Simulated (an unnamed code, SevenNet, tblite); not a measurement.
# Rock-salt AgBr: properties by level of theory

Reference values: lattice constant a 5.772 Å (measured, temperature not stated, not corrected to a static lattice; as tabulated in Jana et al. (2018), arXiv:1803.03840); bulk modulus 43.8 GPa (measured, 195 K, not corrected to a static lattice; as tabulated in Jochym and Parlinski (2001), arXiv:1301.6254).

| level (code) | equilibrium lattice constant a (Å) | bulk modulus (GPa) |
|---|---|---|
| GFN1-xTB (tblite) | 5.861 | 54.9 |
| SevenNet-l3i5 (SevenNet) | 5.853 | 41.1 |
| LDA (unnamed code) | 5.584 | 63.3 |
| BLYP (unnamed code) | 6.009 | 31.1 |

Differences from the reference values (errors of the level alone only where the reference is corrected to a static lattice):

```tsv
level	lattice constant a (%)	bulk modulus (%)
GFN1-xTB	+1.54	+25
SevenNet-l3i5	+1.40	-6.2
LDA	-3.26	+45
BLYP	+4.11	-29
```

Nearest: lattice constant a, not ranked (reference at room or unstated temperature); bulk modulus, not ranked (reference at 195 K, not corrected to a static lattice).

Machine-learned potentials (SevenNet-l3i5) are trained on DFT data, which may include these solids.

Caveats: the cell's volume is over a tenth larger than the measured one, in the same rock-salt structure (BLYP); the method was fitted mainly to molecules (GFN1-xTB); the run uses a supercell at the zone centre in place of a k mesh (GFN1-xTB). The unnamed code's density-functional and Hartree–Fock values are scalar-relativistic unless marked +SOC, with PAW data made under PBE.

Differences are worked out from the printed values.

Static lattice: no zero-point or thermal effects.

The unnamed code is a program for electronic structure.
